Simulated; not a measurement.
# CHBSi (singlet): PBE, r2SCAN, PBE0, B3LYP, wB97M-V, B2PLYP, RPA-PBE over vertical spin and charge gaps, cc-pVTZ

Aim: run CHBSi (singlet) with these functionals over vertical spin and charge gaps, and hold them against the top wave-function level at the same points.

The runs use an electronic-structure code, Gaussian basis; cc-pVTZ, all electrons in the functionals, frozen cores in the correlation of double hybrids and RPA.

Plan: PBE, r2SCAN, PBE0, B3LYP, wB97M-V, B2PLYP, RPA-PBE, at charge 0, singlet; charge 1, doublet.

3 further runs of the same task are left out: 3 set aside as unsound or not needed.

### 1 The system

The geometry is a PBE0/def2-TZVP stationary point (not a proven minimum).

4 atoms, charge 0, spin multiplicity 1.

Atoms are counted from 1 here; the program's logs count them from 0.

Bond lengths: B1–Si2 1.815 Å, B1–C3 1.407 Å, Si2–C3 1.732 Å, Si2–H4 1.493 Å. Angles: Si2–B1–C3 63.6°, B1–Si2–C3 46.7°, B1–Si2–H4 165.7°, C3–Si2–H4 147.6°, B1–C3–Si2 69.8°.

As a file:

```xyz
4
charge 0, multiplicity 1
B     0.00000    0.71562    0.99239
Si    0.00000    0.02546   -0.68582
C     0.00000   -0.68822    0.89204
H     0.00000   -0.18406   -2.16384
```

No dispersion term is added; wB97M-V holds VV10 nonlocal correlation. B3LYP takes the VWN-RPA correlation.

The geometry shown and the zero of energy belong to the point charge 0, singlet. The yardstick, UCCSD(T), and other wave-function levels (R restricted, U unrestricted, valence and pair active spaces) come from earlier runs.

### 2 PBE, charge 0, singlet

in.yaml reads:

```yaml
crystal:
  periodic: [false, false, false]
  atoms:
    - {symbol: B, position_ang: [0.000000, 0.715616, 0.992391]}
    - {symbol: Si, position_ang: [0.000000, 0.025459, -0.685824]}
    - {symbol: C, position_ang: [0.000000, -0.688224, 0.892036]}
    - {symbol: H, position_ang: [0.000000, -0.184056, -2.163841]}
basis:
  gaussian: {orbitals: cc-pVTZ}
magnetization: {spin_polarized: true, initial_magnetization: 0}
hamiltonian: {xc: {name: PBE}}
output: {orbitals: {seedname: orbitals}}
```

On the command line:

```console
> dft run in.yaml --threads 1 --pin off --events-out ev --progress --plain --max-ram 4096MiB --backend cpu
```

What it wrote:

```text
Functional definition: PBE
  name "PBE"
  cite "Perdew, Burke & Ernzerhof, Phys. Rev. Lett. 77, 3865 (1996) doi:10.1103/PhysRevLett.77.3865"
  parent pbe
  parameter kappa = 0.804
  parameter beta = 0.06672455060314922
  exchange = pbe_x(kappa = kappa, mu = beta*pi^2/3)
  correlation = pbe_c(beta = beta)
711 factors; their error is unknown
mean field evaluation 1: about -9581.1491 eV, gradient 5.1e1 eV
mean field evaluation 2: about -9482.2180 eV, gradient 1.0e2 eV
mean field evaluation 4: about -9585.0385 eV, gradient 3.3e1 eV
mean field evaluation 8: about -9595.4299 eV, gradient 2.9e-1 eV
mean field evaluation 16: about -9595.4003 eV, gradient 2.0e-3 eV
mean field evaluation 32: about -9595.4015 eV, gradient 4.3e-5 eV
mean field evaluation 64: about -9595.3342 eV, gradient 2.8e0 eV
mean field -9595.40149314 eV, -352.6245008763 hartree, gradient 8.3e-6 eV, S^2 0.071060; 5 other end points of the search recorded, 0 dependent functions left out
reference -9595.40152374 eV, -352.6245020006 hartree; 13, 13 occupied and 95, 95 virtual orbitals, 711 factors
Total energy: -9595.40152374 eV, -352.6245020006 hartree
```

Wall time 11 s (1 thread of AMD EPYC 7R13, shared host).

From the report: ⟨S²⟩ of the determinant 0.071 (pure singlet: 0.00).

### 3 PBE, charge 1, doublet

in.yaml, as its differences from that of step 2:

```diff
@@ -9,3 +9,4 @@
   gaussian: {orbitals: cc-pVTZ}
-magnetization: {spin_polarized: true, initial_magnetization: 0}
+total_charge: 1
+magnetization: {spin_polarized: true, initial_magnetization: 1}
 hamiltonian: {xc: {name: PBE}}
```

On the command line:

```console
> dft run in.yaml --threads 2 --pin off --events-out ev --progress --plain --max-ram 24576MiB --backend cuda --devices 0, --max-vram 18GiB
```

What it wrote:

```text
Functional definition: PBE
  name "PBE"
  cite "Perdew, Burke & Ernzerhof, Phys. Rev. Lett. 77, 3865 (1996) doi:10.1103/PhysRevLett.77.3865"
  parent pbe
  parameter kappa = 0.804
  parameter beta = 0.06672455060314922
  exchange = pbe_x(kappa = kappa, mu = beta*pi^2/3)
  correlation = pbe_c(beta = beta)
711 factors; their error is unknown
mean field evaluation 1: about -9566.1799 eV, gradient 6.4e1 eV
mean field evaluation 2: about -9479.7237 eV, gradient 9.8e1 eV
mean field evaluation 4: about -9583.4539 eV, gradient 2.3e1 eV
mean field evaluation 8: about -9586.9915 eV, gradient 2.7e-1 eV
mean field evaluation 16: about -9586.9626 eV, gradient 3.9e-4 eV
mean field -9586.96257648 eV, -352.3143764092 hartree, gradient 4.0e-5 eV, S^2 0.774703; 0 other end points of the search recorded, 0 dependent functions left out
reference -9586.96260974 eV, -352.3143776313 hartree; 13, 12 occupied and 95, 96 virtual orbitals, 711 factors
Total energy: -9586.96260974 eV, -352.3143776313 hartree
```

It took 8.5 s on 1 × H100 (card shared with other runs) with 2 threads of AMD EPYC 7R13, shared host; peak host memory 0.76 GiB.

From the report: ⟨S²⟩ of the determinant 0.775 (pure doublet: 0.75).

From charge 0, singlet: +194.6 kcal/mol.

### 4 r2SCAN, charge 0, singlet

in.yaml, as its differences from that of step 3:

```diff
@@ -9,5 +9,3 @@
   gaussian: {orbitals: cc-pVTZ}
-total_charge: 1
-magnetization: {spin_polarized: true, initial_magnetization: 1}
-hamiltonian: {xc: {name: PBE}}
-output: {orbitals: {seedname: orbitals}}
+magnetization: {spin_polarized: true, initial_magnetization: 0}
+hamiltonian: {xc: {name: r2SCAN}}
```

On the command line:

```console
> dft run in.yaml --threads 1 --pin off --events-out ev --progress --plain --max-ram 4096MiB --backend cpu
```

What it wrote:

```text
Functional definition: r2SCAN
  name "r2SCAN"
  cite "Furness, Kaplan, Ning, Perdew & Sun, J. Phys. Chem. Lett. 11, 8208 (2020) doi:10.1021/acs.jpclett.0c02405"
  cite "Furness, Kaplan, Ning, Perdew & Sun, J. Phys. Chem. Lett. 11, 9248 (2020) doi:10.1021/acs.jpclett.0c03077"
  parent r2scan
  parameter k0 = 0.174
  parameter k1 = 0.065
  parameter a1 = 4.9479
  exchange = r2scan_x(k0 = k0, k1 = k1, a1 = a1)
  correlation = r2scan_c
711 factors; their error is unknown
mean field evaluation 1: about -9588.0881 eV, gradient 4.7e1 eV
mean field evaluation 2: about -9508.0891 eV, gradient 9.5e1 eV
mean field evaluation 4: about -9593.7902 eV, gradient 2.6e1 eV
mean field evaluation 8: about -9599.9889 eV, gradient 1.7e-1 eV
mean field evaluation 16: about -9599.9618 eV, gradient 1.7e-3 eV
mean field evaluation 32: about -9600.0387 eV, gradient 2.3e-5 eV
mean field -9600.03868637 eV, -352.7949145840 hartree, gradient 2.3e-5 eV, S^2 0.450878; 3 other end points of the search recorded, 0 dependent functions left out
reference -9600.03869745 eV, -352.7949149912 hartree; 13, 13 occupied and 95, 95 virtual orbitals, 711 factors
Total energy: -9600.03869745 eV, -352.7949149912 hartree
```

Run time: 8.5 s. Hardware: 1 thread of AMD EPYC 7R13, shared host; peak memory 0.25 GiB.

From the report: ⟨S²⟩ of the determinant 0.451 (pure singlet: 0.00).

### 5 r2SCAN, charge 1, doublet

in.yaml, as its differences from that of step 4:

```diff
@@ -9,3 +9,4 @@
   gaussian: {orbitals: cc-pVTZ}
-magnetization: {spin_polarized: true, initial_magnetization: 0}
+total_charge: 1
+magnetization: {spin_polarized: true, initial_magnetization: 1}
 hamiltonian: {xc: {name: r2SCAN}}
```

On the command line:

```console
> dft run in.yaml --threads 2 --pin off --events-out ev --progress --plain --max-ram 24576MiB --backend cuda --devices 0, --max-vram 18GiB
```

What it wrote:

```text
Functional definition: r2SCAN
  name "r2SCAN"
  cite "Furness, Kaplan, Ning, Perdew & Sun, J. Phys. Chem. Lett. 11, 8208 (2020) doi:10.1021/acs.jpclett.0c02405"
  cite "Furness, Kaplan, Ning, Perdew & Sun, J. Phys. Chem. Lett. 11, 9248 (2020) doi:10.1021/acs.jpclett.0c03077"
  parent r2scan
  parameter k0 = 0.174
  parameter k1 = 0.065
  parameter a1 = 4.9479
  exchange = r2scan_x(k0 = k0, k1 = k1, a1 = a1)
  correlation = r2scan_c
711 factors; their error is unknown
mean field evaluation 1: about -9574.2704 eV, gradient 5.8e1 eV
mean field evaluation 2: about -9504.9871 eV, gradient 9.1e1 eV
mean field evaluation 4: about -9590.0854 eV, gradient 1.6e1 eV
mean field evaluation 8: about -9591.6680 eV, gradient 3.1e-1 eV
mean field evaluation 16: about -9591.6418 eV, gradient 7.9e-4 eV
mean field -9591.64176271 eV, -352.4863333312 hartree, gradient 5.5e-5 eV, S^2 0.807643; 0 other end points of the search recorded, 0 dependent functions left out
reference -9591.64177470 eV, -352.4863337719 hartree; 13, 12 occupied and 95, 96 virtual orbitals, 711 factors
Total energy: -9591.64177470 eV, -352.4863337719 hartree
```

Run time: 11 s. Hardware: 1 × H100 (card shared with other runs) with 2 threads of AMD EPYC 7R13, shared host; peak host memory 0.78 GiB.

From the report: ⟨S²⟩ of the determinant 0.808 (pure doublet: 0.75).

From charge 0, singlet: +193.6 kcal/mol.

### 6 PBE0, charge 0, singlet

in.yaml, as its differences from that of step 5:

```diff
@@ -9,4 +9,4 @@
   gaussian: {orbitals: cc-pVTZ}
-total_charge: 1
-magnetization: {spin_polarized: true, initial_magnetization: 1}
-hamiltonian: {xc: {name: r2SCAN}}
+magnetization: {spin_polarized: true, initial_magnetization: 0}
+hamiltonian: {xc: {name: PBE0}}
+output: {orbitals: {seedname: orbitals}}
```

On the command line:

```console
> dft run in.yaml --threads 1 --pin off --events-out ev --progress --plain --max-ram 4096MiB --backend cpu
```

What it wrote:

```text
Functional definition: PBE0
  name "PBE0"
  cite "Adamo & Barone, J. Chem. Phys. 110, 6158 (1999) doi:10.1063/1.478522"
  cite "Perdew, Burke & Ernzerhof, Phys. Rev. Lett. 77, 3865 (1996) doi:10.1103/PhysRevLett.77.3865"
  parent pbe
  parameter a = 0.25
  parameter kappa = 0.804
  parameter beta = 0.06672455060314922
  exchange = (1 - a)*pbe_x(kappa = kappa, mu = beta*pi^2/3) + a*exact_x
  correlation = pbe_c(beta = beta)
729 factors; their error is unknown
mean field evaluation 1: about -9586.2822 eV, gradient 4.2e1 eV
mean field evaluation 2: about -9526.7677 eV, gradient 8.6e1 eV
mean field evaluation 4: about -9595.4963 eV, gradient 8.9e0 eV
mean field evaluation 8: about -9596.0251 eV, gradient 1.4e-1 eV
mean field evaluation 16: about -9596.0559 eV, gradient 7.4e-5 eV
mean field evaluation 32: about -9594.7844 eV, gradient 5.0e0 eV
mean field -9596.10193987 eV, -352.6502418186 hartree, gradient 4.9e-5 eV, S^2 0.352717; 3 other end points of the search recorded, 0 dependent functions left out
reference -9596.10196375 eV, -352.6502426964 hartree; 13, 13 occupied and 95, 95 virtual orbitals, 729 factors
Total energy: -9596.10196375 eV, -352.6502426964 hartree
```

Wall time 6 s (1 thread of AMD EPYC 7R13, shared host).

From the report: ⟨S²⟩ of the determinant 0.353 (pure singlet: 0.00).

### 7 PBE0, charge 1, doublet

in.yaml, as its differences from that of step 6:

```diff
@@ -9,3 +9,4 @@
   gaussian: {orbitals: cc-pVTZ}
-magnetization: {spin_polarized: true, initial_magnetization: 0}
+total_charge: 1
+magnetization: {spin_polarized: true, initial_magnetization: 1}
 hamiltonian: {xc: {name: PBE0}}
```

On the command line:

```console
> dft run in.yaml --threads 2 --pin off --events-out ev --progress --plain --max-ram 24576MiB --backend cuda --devices 0, --max-vram 18GiB
```

What it wrote:

```text
Functional definition: PBE0
  name "PBE0"
  cite "Adamo & Barone, J. Chem. Phys. 110, 6158 (1999) doi:10.1063/1.478522"
  cite "Perdew, Burke & Ernzerhof, Phys. Rev. Lett. 77, 3865 (1996) doi:10.1103/PhysRevLett.77.3865"
  parent pbe
  parameter a = 0.25
  parameter kappa = 0.804
  parameter beta = 0.06672455060314922
  exchange = (1 - a)*pbe_x(kappa = kappa, mu = beta*pi^2/3) + a*exact_x
  correlation = pbe_c(beta = beta)
729 factors; their error is unknown
mean field evaluation 1: about -9573.2952 eV, gradient 5.3e1 eV
mean field evaluation 2: about -9524.7294 eV, gradient 8.2e1 eV
mean field evaluation 4: about -9587.0765 eV, gradient 9.7e0 eV
mean field evaluation 8: about -9587.6581 eV, gradient 2.2e-1 eV
mean field evaluation 16: about -9587.6903 eV, gradient 6.1e-4 eV
mean field -9587.69034327 eV, -352.3411213453 hartree, gradient 2.3e-5 eV, S^2 0.799303; 0 other end points of the search recorded, 0 dependent functions left out
reference -9587.69036808 eV, -352.3411222572 hartree; 13, 12 occupied and 95, 96 virtual orbitals, 729 factors
Total energy: -9587.69036808 eV, -352.3411222572 hartree
```

Wall time 8.5 s (1 × H100 (card shared with other runs) with 2 threads of AMD EPYC 7R13, shared host); peak host memory 0.78 GiB.

From the report: ⟨S²⟩ of the determinant 0.799 (pure doublet: 0.75).

From charge 0, singlet: +194.0 kcal/mol.

### 8 B3LYP, charge 0, singlet

in.yaml, as its differences from that of step 7:

```diff
@@ -9,5 +9,3 @@
   gaussian: {orbitals: cc-pVTZ}
-total_charge: 1
-magnetization: {spin_polarized: true, initial_magnetization: 1}
-hamiltonian: {xc: {name: PBE0}}
-output: {orbitals: {seedname: orbitals}}
+magnetization: {spin_polarized: true, initial_magnetization: 0}
+hamiltonian: {xc: {name: B3LYP}}
```

On the command line:

```console
> dft run in.yaml --threads 1 --pin off --events-out ev --progress --plain --max-ram 4096MiB --backend cpu
```

What it wrote, cut to the lines that bear on the results:

```text
Functional definition: B3LYP
  name "B3LYP"
  cite "Stephens, Devlin, Chabalowski & Frisch, J. Phys. Chem. 98, 11623 (1994) doi:10.1021/j100096a001"
  cite "Becke, Phys. Rev. A 38, 3098 (1988) doi:10.1103/PhysRevA.38.3098"
  cite "Lee, Yang & Parr, Phys. Rev. B 37, 785 (1988) doi:10.1103/PhysRevB.37.785"
  cite "Vosko, Wilk & Nusair, Can. J. Phys. 58, 1200 (1980) doi:10.1139/p80-159"
[...]
720 factors; their error is unknown
[...]
mean field -9602.38719436 eV, -352.8812206608 hartree, gradient 4.5e-6 eV, S^2 0.141231; 3 other end points of the search recorded, 0 dependent functions left out
reference -9602.38739530 eV, -352.8812280455 hartree; 13, 13 occupied and 95, 95 virtual orbitals, 720 factors
Total energy: -9602.38739530 eV, -352.8812280455 hartree
```

Wall time 7 s (1 thread of AMD EPYC 7R13, shared host); peak memory 0.27 GiB.

From the report: ⟨S²⟩ of the determinant 0.141 (pure singlet: 0.00).

### 9 B3LYP, charge 1, doublet

in.yaml, as its differences from that of step 8:

```diff
@@ -9,3 +9,4 @@
   gaussian: {orbitals: cc-pVTZ}
-magnetization: {spin_polarized: true, initial_magnetization: 0}
+total_charge: 1
+magnetization: {spin_polarized: true, initial_magnetization: 1}
 hamiltonian: {xc: {name: B3LYP}}
```

On the command line:

```console
> dft run in.yaml --threads 2 --pin off --events-out ev --progress --plain --max-ram 24576MiB --backend cuda --devices 0, --max-vram 18GiB
```

What it wrote, cut to the lines that bear on the results:

```text
Functional definition: B3LYP
  name "B3LYP"
  cite "Stephens, Devlin, Chabalowski & Frisch, J. Phys. Chem. 98, 11623 (1994) doi:10.1021/j100096a001"
  cite "Becke, Phys. Rev. A 38, 3098 (1988) doi:10.1103/PhysRevA.38.3098"
  cite "Lee, Yang & Parr, Phys. Rev. B 37, 785 (1988) doi:10.1103/PhysRevB.37.785"
  cite "Vosko, Wilk & Nusair, Can. J. Phys. 58, 1200 (1980) doi:10.1139/p80-159"
[...]
720 factors; their error is unknown
[...]
mean field -9593.89977851 eV, -352.5693138816 hartree, gradient 7.1e-5 eV, S^2 0.784765; 0 other end points of the search recorded, 0 dependent functions left out
reference -9593.89998531 eV, -352.5693214811 hartree; 13, 12 occupied and 95, 96 virtual orbitals, 720 factors
Total energy: -9593.89998531 eV, -352.5693214811 hartree
```

Run time: 11 s. Hardware: 1 × H100 (card shared with other runs) with 2 threads of AMD EPYC 7R13, shared host; peak host memory 0.78 GiB.

From the report: ⟨S²⟩ of the determinant 0.785 (pure doublet: 0.75).

From charge 0, singlet: +195.7 kcal/mol.

### 10 wB97M-V, charge 0, singlet

in.yaml, as its differences from that of step 9:

```diff
@@ -9,4 +9,4 @@
   gaussian: {orbitals: cc-pVTZ}
-total_charge: 1
-magnetization: {spin_polarized: true, initial_magnetization: 1}
-hamiltonian: {xc: {name: B3LYP}}
+magnetization: {spin_polarized: true, initial_magnetization: 0}
+hamiltonian: {xc: {name: wB97M-V}}
+output: {orbitals: {seedname: orbitals}}
```

On the command line:

```console
> dft run in.yaml --threads 1 --pin off --events-out ev --progress --plain --max-ram 4096MiB --backend cpu
```

What it wrote, cut to the lines that bear on the results:

```text
Functional definition: wB97M-V
  name "wB97M-V"
  cite "Mardirossian & Head-Gordon, J. Chem. Phys. 144, 214110 (2016) doi:10.1063/1.4952647"
  cite "Becke, J. Chem. Phys. 107, 8554 (1997) doi:10.1063/1.475007"
  cite "Vydrov & Van Voorhis, J. Chem. Phys. 133, 244103 (2010) doi:10.1063/1.3521275"
  # Of w^i u^j: cxij and so on, Table III.
[...]
  gx(w, u) = 1 - cx + cx01*u + cx10*w
  gss(w, u) = css00 + css04*u^4 + css10*w + css20*w^2 + css43*w^4*u^3
  gos(w, u) = cos00 + cos10*w + (cos20 + cos21*u)*w^2 + (cos60 + cos61*u)*w^6
[...]
      + integral(e_c_pw_mod_opposite_spin*gos(b97_w_opposite, b97_u_opposite)) + vv10(b, c)
720 factors; their error is unknown
151 factors; integrals over basis functions are off by at most 3.9e-5 eV
[...]
mean field -9600.64558149 eV, -352.8172175683 hartree, gradient 1.4e-5 eV, S^2 0.000000; 1 other end points of the search recorded, 0 dependent functions left out
reference -9600.64561761 eV, -352.8172188957 hartree; 13, 13 occupied and 95, 95 virtual orbitals, 720 factors
Total energy: -9600.64561761 eV, -352.8172188957 hartree
```

It took 19 s on 1 thread of AMD EPYC 7R13, shared host; peak memory 0.38 GiB.

From the report: ⟨S²⟩ of the determinant 0.000 (pure singlet: 0.00).

### 11 wB97M-V, charge 1, doublet

in.yaml, as its differences from that of step 10:

```diff
@@ -9,3 +9,4 @@
   gaussian: {orbitals: cc-pVTZ}
-magnetization: {spin_polarized: true, initial_magnetization: 0}
+total_charge: 1
+magnetization: {spin_polarized: true, initial_magnetization: 1}
 hamiltonian: {xc: {name: wB97M-V}}
```

On the command line:

```console
> dft run in.yaml --threads 2 --pin off --events-out ev --progress --plain --max-ram 24576MiB --backend cuda --devices 0, --max-vram 18GiB
```

What it wrote, cut to the lines that bear on the results:

```text
Functional definition: wB97M-V
  name "wB97M-V"
  cite "Mardirossian & Head-Gordon, J. Chem. Phys. 144, 214110 (2016) doi:10.1063/1.4952647"
  cite "Becke, J. Chem. Phys. 107, 8554 (1997) doi:10.1063/1.475007"
  cite "Vydrov & Van Voorhis, J. Chem. Phys. 133, 244103 (2010) doi:10.1063/1.3521275"
  # Of w^i u^j: cxij and so on, Table III.
[...]
  gx(w, u) = 1 - cx + cx01*u + cx10*w
  gss(w, u) = css00 + css04*u^4 + css10*w + css20*w^2 + css43*w^4*u^3
  gos(w, u) = cos00 + cos10*w + (cos20 + cos21*u)*w^2 + (cos60 + cos61*u)*w^6
[...]
      + integral(e_c_pw_mod_opposite_spin*gos(b97_w_opposite, b97_u_opposite)) + vv10(b, c)
720 factors; their error is unknown
151 factors; integrals over basis functions are off by at most 3.9e-5 eV
[...]
mean field -9592.10500138 eV, -352.5033570382 hartree, gradient 3.5e-5 eV, S^2 0.780183; 0 other end points of the search recorded, 0 dependent functions left out
reference -9592.10503952 eV, -352.5033584400 hartree; 13, 12 occupied and 95, 96 virtual orbitals, 720 factors
Total energy: -9592.10503952 eV, -352.5033584400 hartree
```

Run time: 16 s. Hardware: 1 × H100 (card shared with other runs) with 2 threads of AMD EPYC 7R13, shared host; peak host memory 0.84 GiB.

From the report: ⟨S²⟩ of the determinant 0.780 (pure doublet: 0.75).

From charge 0, singlet: +197.0 kcal/mol.

### 12 B2PLYP, charge 0, singlet

in.yaml, as its differences from that of step 11:

```diff
@@ -9,5 +9,4 @@
   gaussian: {orbitals: cc-pVTZ}
-total_charge: 1
-magnetization: {spin_polarized: true, initial_magnetization: 1}
-hamiltonian: {xc: {name: wB97M-V}}
-output: {orbitals: {seedname: orbitals}}
+magnetization: {spin_polarized: true, initial_magnetization: 0}
+hamiltonian: {xc: {name: B2PLYP}}
+correlation: {electrons: outside_noble_gas}
```

On the command line:

```console
> dft run in.yaml --threads 1 --pin off --events-out ev --progress --plain --max-ram 4096MiB --backend cpu
```

What it wrote, cut to the lines that bear on the results:

```text
Functional definition: B2PLYP
  name "B2PLYP"
  cite "Grimme, J. Chem. Phys. 124, 034108 (2006) doi:10.1063/1.2148954"
  cite "Becke, Phys. Rev. A 38, 3098 (1988) doi:10.1103/PhysRevA.38.3098"
  cite "Lee, Yang & Parr, Phys. Rev. B 37, 785 (1988) doi:10.1103/PhysRevB.37.785"
[...]
637 factors; integrals over basis functions are off by at most 1.2e-3 eV
[...]
mean field -9593.70104886 eV, -352.5620107016 hartree, gradient 2.8e-6 eV, S^2 0.503724; 4 other end points of the search recorded, 0 dependent functions left out
7 core orbitals not correlated: weight in the atoms' cores, before any rotation towards them, 1.000 or more for the frozen orbitals, at most 0.000 for the correlated occupied ones
reference -9593.70117776 eV, -352.5620154385 hartree; 6, 6 occupied and 95, 95 virtual orbitals, 637 factors
second order -11.70047744 eV of doubles, -0.00000000 eV of singles
Total energy: -9596.86030667 eV, -352.6781112845 hartree
```

It took 10 s on 1 thread of AMD EPYC 7R13, shared host.

From the report: ⟨S²⟩ of the determinant 0.504 (pure singlet: 0.00). The determinant is far from a pure spin state, so its energy mixes those of several spin states (harmless only where they are near-degenerate, as at dissociation).

(Continued in part 2 of 2.)
